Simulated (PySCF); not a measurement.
# Computed and published core binding energies of `CC[C@H](C)O`

Measured values to reproduce (core binding energies): C 1s of C3 292.02 eV [1]; O 1s of O5 538.39 eV [1]. Sources and the comparison follow the method.

C4H10O.
Z-matrix (Å and degrees, PBE0-D3(BJ)/def2-SVP geometry), rows numbered from 1:
```
C 
C   1  1.5191
C   2  1.5204  1  113.36
C   3  1.5199  2  112.34  1  -177.72
O   3  1.4117  2  107.09  1    59.93
H   1  1.1003  2  111.46  3  -177.60
H   1  1.1022  2  111.25  3    62.21
H   1  1.0993  2  110.28  3   -57.22
H   2  1.1041  1  109.97  3   120.60
H   2  1.1029  1  110.53  3  -121.96
H   3  1.1122  2  107.73  1   -58.22
H   4  1.1008  3  111.41  2    60.49
H   4  1.1024  3  111.06  2  -179.69
H   4  1.1012  3  110.19  2   -60.07
H   5  0.9620  3  108.16  2  -177.03
```

Computed with PySCF, delta-SCF UKS SCAN, pcX-2 on the ionised atom, pcseg-1 elsewhere, spin-free X2C. Each binding energy is the total energy of the core-ionised species, with the hole localised on one atom, minus that of the ground state; both are solved self-consistently, so orbital relaxation is included.

```
atom             environment  level  this calculation (eV)  reference (eV)  difference (eV)  source
  C3  carbinol carbon (C–OH)   C 1s                 291.98          292.02            -0.04     [1]
  O5          alcohol oxygen   O 1s                 538.50          538.39            +0.11     [1]
```

[1] measured, gas; Abu-samha, Wang, Carroll, Saethre, Boerve, Phys. Chem. Chem. Phys. 2026 (oxygen 1s photoelectron spectroscopy of gaseous alcohols) Note: vertical.

Q: How far is it from the measured entries?

A: Over the 2 different measured values (2 distinct lines) the mean signed difference is +0.04 eV, the mean unsigned one 0.07 eV and the largest 0.11 eV. The calculation is vertical and has no vibrational structure, and measured positions depend on the energy calibration.

Q: What does the calculation give for the levels without a reference value here?

A: C1 C 1s 290.34 eV; C2 C 1s 290.45 eV; C4 C 1s 290.63 eV.

Lowest listed C 1s: C1, bonded to C and 3 H. Highest, 1.64 eV above it: C3, bonded to O, 2 C and H. The widest gap between neighbouring values is 1.35 eV, between 290.63 and 291.98 eV. Summing the Pauling electronegativity differences to the bonded atoms, each weighted by its formal bond order, gives -1.05 for the lowest site and +0.54 for the highest; no listed site has a larger sum than the highest.

The structure is a single PBE0-D3(BJ)/def2-SVP conformer in the gas phase; no vibrational or solvent corrections.

Time and hardware: the PySCF run behind this (15 atoms in its input) needed 43 s of wall time on one thread (processor not recorded).
